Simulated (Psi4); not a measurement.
# A workflow on CH2S (SMILES C=S)

Aim: a geometry optimisation (B3LYP/cc-pVDZ), then vibrational wavenumbers, then the energy (CCSD(T)/cc-pVTZ), then the excited states (TDA-B3LYP/cc-pVDZ) of CH2S. 

Program for the calculation: Psi4 1.11.

**Experimental background.**

NIST CCCBDB quotes, for the gas: dipole moment 1.65 D.

The runs below are set against these values where they give the same quantity.

## Step 1: The structure to begin with

CH2S: 4 atoms, total charge 0, spin state singlet. As SMILES, `C=S`. The coordinates come from a PBE0-D4/def2-TZVP relaxation. The run starts from this shape.

Bond lengths: C1–S2 1.599 Å, C1–H3 1.090 Å, C1–H4 1.090 Å. Angles: S2–C1–H3 122.2°, S2–C1–H4 122.2°, H3–C1–H4 115.6°.

## Step 2: A geometry optimisation at B3LYP/cc-pVDZ (density fitting) (run 1)

ch2s.in reads:

```
memory 1600 MB

molecule mol {
  0 1
  C     -0.18160268    -0.06338141    -0.07594809
  S      2.47249876     0.86273556     1.03388806
  H     -1.83692718    -0.33502954     1.12075877
  H     -0.45395001    -0.46432461    -2.07869874
  units bohr
}

set basis cc-pVDZ
set geom_maxiter 60

result = opt("b3lyp")
```

Command:

```console
$ psi4 -n 1 ch2s.in ch2s.out
```

ch2s.out:

```text
[...]
  Running in c1 symmetry.
[...]
  Nuclear repulsion =   45.028301976666789
[...]
  Multiplicity = 1
[...]
  Nalpha       = 12
  Nbeta        = 12
[...]
    Number of basis functions: 42
[...]
   @DF-RKS iter   1:  -437.34705912708876   -1.66996e-01   1.15780e-02 DIIS/ADIIS
[...]
   @DF-RKS iter   6:  -437.48223879854601   -5.11591e-13   2.34701e-09 DIIS
[...]
    Orbital Energies [Eh]
    ---------------------
    Doubly Occupied:
       1A    -88.877443     2A    -10.262961     3A     -7.940105
       4A     -5.903827     5A     -5.902322     6A     -5.893169
       7A     -0.798021     8A     -0.602032     9A     -0.462090
      10A     -0.395187    11A     -0.320474    12A     -0.231133
[...]
  @DF-RKS Final Energy:  -437.48223879854601
   => Energetics <=
    Nuclear Repulsion Energy =             44.4630499867744149
    One-Electron Energy =                -690.4324721054232441
    Two-Electron Energy =                 234.1341952109970066
    DFT Exchange-Correlation Energy =     -25.6470118908941984
    Empirical Dispersion Energy =           0.0000000000000000
    VV10 Nonlocal Energy =                  0.0000000000000000
    Total Energy =                       -437.4822387985460068
[...]
 Multipole Moments:
 ------------------------------------------------------------------------------------
     Multipole            Electronic (a.u.)      Nuclear  (a.u.)        Total (a.u.)
 ------------------------------------------------------------------------------------
 L = 1.  Multiply by 2.5417464519 to convert [e a0] to [Debye]
 Dipole X            :          2.1920213           -2.7679584           -0.5759370
 Dipole Y            :          0.7648726           -0.9658438           -0.2009712
 Dipole Z            :          0.9166028           -1.1574330           -0.2408302
 Magnitude           :                                                    0.6558140
[...]
  -Total Gradient:
     Atom            X                  Y                   Z
    ------   -----------------  -----------------  -----------------
       1       -0.000004813299     0.000003449006    -0.000002209456
       2        0.000014657031     0.000003750850     0.000006179183
       3        0.000005264191    -0.000001681519    -0.000007827726
       4       -0.000002128476    -0.000000988676     0.000009285380
[...]
    Final optimized geometry and variables:
    Molecular point group: c1
    Full point group: C1
    Geometry (in Bohr), charge = 0, multiplicity = 1:
    C           -1.827253229223    -0.637553787963    -0.764075017405
    S            0.862463479762     0.300929512479     0.360643226647
    H           -3.499651540047    -0.912467003589     0.442512111729
    H           -2.104203126173    -1.042926316549    -2.785786615287
    Psi4 run time: 0:00:08.66
[...]
```

Standard output:

```text
Optimizer: Optimization complete!
```

It took 9.6 s on 1 thread of Intel Xeon 6975P-C (Granite Rapids), shared host; peak memory 0.4 GiB.

Step by step:

| step | energy from the first frame kept (eV) | largest force (eV/Å) |
| --- | --- | --- |
| 0 | 0.0000 | 0.9977 |
| 1 | -0.0144 | 0.0899 |
| 2 | -0.0145 | 0.0282 |
| 3 | -0.0110 | 0.3821 |
| 4 | -0.0145 | 0.0087 |
| 5 | -0.0145 | 0.0008 |

After the run. Bond lengths: C1–S2 1.621 Å, C1–H3 1.101 Å, C1–H4 1.101 Å. Angles: S2–C1–H3 122.2°, S2–C1–H4 122.2°, H3–C1–H4 115.5°.

## Step 3: Vibrational wavenumbers at B3LYP/cc-pVDZ (density fitting) (run 2)

ch2s.py reads:

```python
import psi4

psi4.set_memory(1600000000)
psi4.set_num_threads(1)
psi4.set_output_file('ch2s.out', False)

geom = psi4.geometry("""
C     -0.108951    -0.038000    -0.045560
S      1.314385     0.458624     0.549615
H     -0.993947    -0.183478     0.592939
H     -0.255507    -0.252514    -1.115404
""")

psi4.set_options({
    'basis': 'cc-pVDZ',
    't': 298.15,
    'rotational_symmetry_number': 2,
})

e = psi4.frequencies("b3lyp")
print(f'b3lyp energy: {e:.10f} Eh')
```

Command:

```console
$ python ch2s.py
```

ch2s.out (excerpt; [...] marks lines left out):

```text
[...]
  Running in c1 symmetry.
[...]
  Nuclear repulsion =   44.463060987110843
[...]
  Multiplicity = 1
[...]
  Nalpha       = 12
  Nbeta        = 12
[...]
    Number of basis functions: 42
[...]
   @DF-RKS iter   1:  -437.35481652889109   -2.07542e-01   1.12329e-02 ADIIS/DIIS
[...]
   @DF-RKS iter  10:  -437.48223574440749   -6.82121e-13   8.52809e-10 DIIS
[...]
  @DF-RKS Final Energy:  -437.48223574440749
   => Energetics <=
    Nuclear Repulsion Energy =             44.4530130261988106
    One-Electron Energy =                -690.4139352931131270
    Two-Electron Energy =                 234.1248993514635970
    DFT Exchange-Correlation Energy =     -25.6462128289567808
    Empirical Dispersion Energy =           0.0000000000000000
    VV10 Nonlocal Energy =                  0.0000000000000000
    Total Energy =                       -437.4822357444074896
[...]
 Multipole Moments:
 ------------------------------------------------------------------------------------
     Multipole            Electronic (a.u.)      Nuclear  (a.u.)        Total (a.u.)
 ------------------------------------------------------------------------------------
[...]
  -Total Gradient:
     Atom            X                  Y                   Z
    ------   -----------------  -----------------  -----------------
       1        0.000524810803     0.000242380910     0.000554019146
       2       -0.000015434913     0.000001360581     0.000043733998
       3       -0.000466528455    -0.000040117484     0.000575436568
       4       -0.000029909008    -0.000199106592    -0.001167766575
[...]
  ==> Harmonic Vibrational Analysis <==
[...]
  Freq [cm^-1]                 988.5388           1007.3804           1087.9638
[...]
  IR activ [km/mol]             3.0398             36.7720             13.8439
[...]
  Freq [cm^-1]                1465.2498           3053.5259           3142.8224
[...]
  IR activ [km/mol]             5.5996             29.2108             10.9993
[...]
  Total E_0, Enthalpy at 0 [K]                                                         -437.45775879 [Eh]
[...]
  Total H, Enthalpy at  298.15 [K]                                                     -437.45387591 [Eh]
[...]
  Total G, Gibbs energy at  298.15 [K]                                                 -437.48009831 [Eh]
[...]
```

On the terminal:

```text
b3lyp energy: -437.4822387986 Eh
```

It took 33 s on 1 thread of Intel Xeon 6975P-C (Granite Rapids), shared host; peak memory 0.39 GiB.

## Step 4: A single-point energy at CCSD(T)/cc-pVTZ (run 3)

ch2s.xyz reads:

```xyz
4
CH2S
C     -0.108951    -0.038000    -0.045560
S      1.314385     0.458624     0.549615
H     -0.993947    -0.183478     0.592939
H     -0.255507    -0.252514    -1.115404
```

run.py reads:

```python
import psi4

psi4.set_memory(1600000000)
psi4.set_num_threads(1)
psi4.core.set_output_file('output.dat', False)

with open('ch2s.xyz') as f:
    atoms = ''.join(f.readlines()[2:])
geom = psi4.geometry('0 1\n' + atoms + 'symmetry c1')

psi4.set_options({
    'reference': 'rhf',
    'scf_type': 'pk',
    'freeze_core': 'true',
})

E, wfn = psi4.energy("ccsd(t)/cc-pVTZ", return_wfn=True)
print(f'ccsd(t)/cc-pVTZ energy: {E:.10f} Eh')
for k, v in sorted(psi4.core.scalar_variables().items()):
    print(f'{k:45s} {v:18.10f}')
```

Command:

```console
$ python run.py
```

output.dat:

```text
[...]
  Running in c1 symmetry.
[...]
  Nuclear repulsion =   44.463060987110836
[...]
  Multiplicity = 1
[...]
  Nalpha       = 12
  Nbeta        = 12
[...]
    Number of basis functions: 92
[...]
   @RHF iter   1:  -436.53163391284033   -5.47368e-01   2.01041e-03 ADIIS/DIIS
[...]
   @RHF iter  11:  -436.55561865291486   -5.17275e-12   3.22665e-09 DIIS
[...]
    Orbital Energies [Eh]
    ---------------------
    Doubly Occupied:
       1A    -91.953049     2A    -11.323284     3A     -8.955793
       4A     -6.636335     5A     -6.636105     6A     -6.634154
       7A     -1.059146     8A     -0.810304     9A     -0.637022
      10A     -0.539020    11A     -0.415139    12A     -0.350974
[...]
  @RHF Final Energy:  -436.55561865291486
   => Energetics <=
    Nuclear Repulsion Energy =             44.4630609871108362
    One-Electron Energy =                -690.1367087618951928
    Two-Electron Energy =                 209.1180291218695402
    Total Energy =                       -436.5556186529148590
[...]
 Multipole Moments:
 ------------------------------------------------------------------------------------
     Multipole            Electronic (a.u.)      Nuclear  (a.u.)        Total (a.u.)
 ------------------------------------------------------------------------------------
 L = 1.  Multiply by 2.5417464519 to convert [e a0] to [Debye]
 Dipole X            :          2.0212143           -2.7679586           -0.7467443
 Dipole Y            :          0.7052738           -0.9658441           -0.2605704
 Dipole Z            :          0.8451783           -1.1574324           -0.3122540
 Magnitude           :                                                    0.8503097
[...]
      * MP2 total energy                      = -436.891256426727807
[...]
      * CCSD total energy                     = -436.916207630332224
[...]
      * CCSD(T) total energy                  = -436.934644222829775
```

Standard output:

```text
ccsd(t)/cc-pVTZ energy: -436.9346442228 Eh
(T) CORRECTION ENERGY                              -0.0184365925
CC D1 DIAGNOSTIC                                    0.0541365457
CC D2 DIAGNOSTIC                                    0.2111343158
CC NEW D1 DIAGNOSTIC                                0.0541365457
CC T1 DIAGNOSTIC                                    0.0174533672
CCSD CORRELATION ENERGY                            -0.3605889774
CCSD DOUBLES ENERGY                                -0.3605889774
CCSD ITERATIONS                                    13.0000000000
CCSD OPPOSITE-SPIN CORRELATION ENERGY              -0.2909278137
CCSD SAME-SPIN CORRELATION ENERGY                  -0.0696611638
CCSD SINGLES ENERGY                                 0.0000000000
CCSD TOTAL ENERGY                                -436.9162076303
CCSD(T) CORRELATION ENERGY                         -0.3790255699
CCSD(T) TOTAL ENERGY                             -436.9346442228
CURRENT CORRELATION ENERGY                         -0.3790255699
CURRENT ENERGY                                   -436.9346442228
CURRENT REFERENCE ENERGY                         -436.5556186529
DD SOLVATION ENERGY                                 0.0000000000
HF KINETIC ENERGY                                 436.4058926978
HF POTENTIAL ENERGY                              -872.9615113507
HF TOTAL ENERGY                                  -436.5556186529
HF VIRIAL RATIO                                     2.0003430888
MP2 CORRELATION ENERGY                             -0.3356377738
MP2 DOUBLES ENERGY                                 -0.3356377738
MP2 OPPOSITE-SPIN CORRELATION ENERGY               -0.2591089229
MP2 SAME-SPIN CORRELATION ENERGY                   -0.0765288509
MP2 SINGLES ENERGY                                 -0.0000000000
MP2 TOTAL ENERGY                                 -436.8912564267
NUCLEAR REPULSION ENERGY                           44.4630609871
ONE-ELECTRON ENERGY                              -690.1367087619
PCM POLARIZATION ENERGY                             0.0000000000
PE ENERGY                                           0.0000000000
SCF ITERATION ENERGY                             -436.5556186529
SCF ITERATIONS                                     11.0000000000
SCF TOTAL ENERGY                                 -436.5556186529
TWO-ELECTRON ENERGY                               209.1180291219
```

It took 15 s on 1 thread of Intel Xeon 6975P-C (Granite Rapids), shared host; peak memory 0.85 GiB.

## Step 5: The vertical excitations at TDA-B3LYP/cc-pVDZ (density fitting, save jk yes) (run 4)

calc.inp reads:

```
memory 1600 MB

molecule {
  0 1
  C     -0.108951    -0.038000    -0.045560
  S      1.314385     0.458624     0.549615
  H     -0.993947    -0.183478     0.592939
  H     -0.255507    -0.252514    -1.115404
  units angstrom
}

set basis cc-pVDZ
set save_jk true

from psi4.driver.procrouting.response.scf_response import tdscf_excitations
e_tot, wfn = energy("b3lyp", return_wfn=True)
states = tdscf_excitations(wfn, states=4, tda=True)
```

Command:

```console
$ psi4 calc.inp calc.out -n 1
```

calc.out (excerpt; [...] marks lines left out):

```text
[...]
  Running in c1 symmetry.
[...]
  Nuclear repulsion =   44.463060987110836
[...]
  Multiplicity = 1
[...]
  Nalpha       = 12
  Nbeta        = 12
[...]
    Number of basis functions: 42
[...]
   @DF-RKS iter   1:  -437.35481652891235   -2.07542e-01   1.12329e-02 ADIIS/DIIS
[...]
   @DF-RKS iter   8:  -437.48223879834671   -2.27024e-08   4.96158e-07 DIIS
[...]
  @DF-RKS Final Energy:  -437.48223879834671
   => Energetics <=
    Nuclear Repulsion Energy =             44.4630609871108362
    One-Electron Energy =                -690.4325445110495139
    Two-Electron Energy =                 234.1342565406386029
    DFT Exchange-Correlation Energy =     -25.6470118150465147
    Empirical Dispersion Energy =           0.0000000000000000
    VV10 Nonlocal Energy =                  0.0000000000000000
    Total Energy =                       -437.4822387983466569
[...]
 Multipole Moments:
 ------------------------------------------------------------------------------------
     Multipole            Electronic (a.u.)      Nuclear  (a.u.)        Total (a.u.)
 ------------------------------------------------------------------------------------
 L = 1.  Multiply by 2.5417464519 to convert [e a0] to [Debye]
 Dipole X            :          2.1920190           -2.7679586           -0.5759396
 Dipole Y            :          0.7648719           -0.9658441           -0.2009722
 Dipole Z            :          0.9166010           -1.1574324           -0.2408313
 Magnitude           :                                                    0.6558170
[...]
**********                               WARNING                                **********
**********       The names of excited state variables changed between 1.5       **********
[...]
**********                               WARNING                                **********
**********  Length-gauge rotatory strengths are **NOT** gauge-origin invariant  **********
[...]
                                    Excitation Energy         Total Energy        Oscillator Strength             Rotatory Strength
[...]
Excited State    1 (1 A):   0.08280 au   550.29 nm f = 0.0000
[...]
Excited State    2 (1 A):   0.25186 au   180.91 nm f = 0.0149
[...]
Excited State    3 (1 A):   0.25383 au   179.50 nm f = 0.0055
[...]
Excited State    4 (1 A):   0.26062 au   174.83 nm f = 0.2026
[...]
```

It took 4.2 s on 1 thread of Intel Xeon 6975P-C (Granite Rapids), shared host; peak memory 0.35 GiB.

The roots found:

| excited state | energy (eV) | strength | label |
| --- | --- | --- | --- |
| 1 | 2.253 | 0.0000 | A 1 |
| 2 | 6.854 | 0.0149 | A 1 |
| 3 | 6.907 | 0.0055 | A 1 |
| 4 | 7.092 | 0.2026 | A 1 |

## Step 6: Results

```
                                                                       quantity             value
                                  run 1, B3LYP/cc-pVDZ: total energy at the end     -437.48224 Eh
                                            run 1, B3LYP/cc-pVDZ: dipole moment            1.67 D
                                              run 1, B3LYP/cc-pVDZ: HOMO energy          -6.29 eV
                                              run 1, B3LYP/cc-pVDZ: LUMO energy          -2.58 eV
                                            run 1, B3LYP/cc-pVDZ: HOMO–LUMO gap           3.70 eV
                               run 2, B3LYP/cc-pVDZ: lowest harmonic wavenumber          989 cm⁻¹
                              run 2, B3LYP/cc-pVDZ: highest harmonic wavenumber         3143 cm⁻¹
                                        run 2, B3LYP/cc-pVDZ: zero-point energy       64.3 kJ/mol
run 2, B3LYP/cc-pVDZ: ideal-gas entropy at 298.15 K (symmetry number 2 as used)  55.2 cal/(mol K)
                                           run 3, CCSD(T)/cc-pVTZ: total energy     -436.93464 Eh
                    run 3, CCSD(T)/cc-pVTZ: HOMO energy (Hartree–Fock orbitals)          -9.55 eV
                    run 3, CCSD(T)/cc-pVTZ: LUMO energy (Hartree–Fock orbitals)           1.26 eV
                  run 3, CCSD(T)/cc-pVTZ: HOMO–LUMO gap (Hartree–Fock orbitals)          10.81 eV
            run 3, CCSD(T)/cc-pVTZ: correlation energy (6 core orbitals frozen)        -379.0 mEh
                                         run 3, CCSD(T)/cc-pVTZ: (T) correction        -18.44 mEh
                                          run 3, CCSD(T)/cc-pVTZ: T1 diagnostic             0.017
                    run 4, TDA-B3LYP/cc-pVDZ: ground-state or mean-field energy     -437.48224 Eh
              run 4, TDA-B3LYP/cc-pVDZ: dipole moment (B3LYP Kohn–Sham density)            1.67 D
               run 4, TDA-B3LYP/cc-pVDZ: HOMO energy (B3LYP Kohn–Sham orbitals)          -6.29 eV
               run 4, TDA-B3LYP/cc-pVDZ: LUMO energy (B3LYP Kohn–Sham orbitals)          -2.58 eV
             run 4, TDA-B3LYP/cc-pVDZ: HOMO–LUMO gap (B3LYP Kohn–Sham orbitals)           3.70 eV
                             run 4, TDA-B3LYP/cc-pVDZ: lowest excitation energy           2.25 eV
```

**Reading.** The optimisation (run 1, B3LYP/cc-pVDZ) took 6 steps and changed the energy by -0.014 eV. All 6 modes (run 2, B3LYP/cc-pVDZ) are real, so the shape is a minimum at this level. At B3LYP/cc-pVDZ: The measured dipole moment is 1.65 D (NIST CCCBDB); the computed value is 0.02 D (1.0 %) too high. The triples (run 3, CCSD(T)/cc-pVTZ) make up 4.9 % of the correlation energy. The brightest of the 4 transitions from the ground state lies at 7.09 eV (175 nm, f = 0.203); the lowest, at 2.25 eV, has f = 0.000. Roots above 6.3 eV lie over the negative of the HOMO energy, where those of Rydberg kind are poorly described; valence roots are less touched.
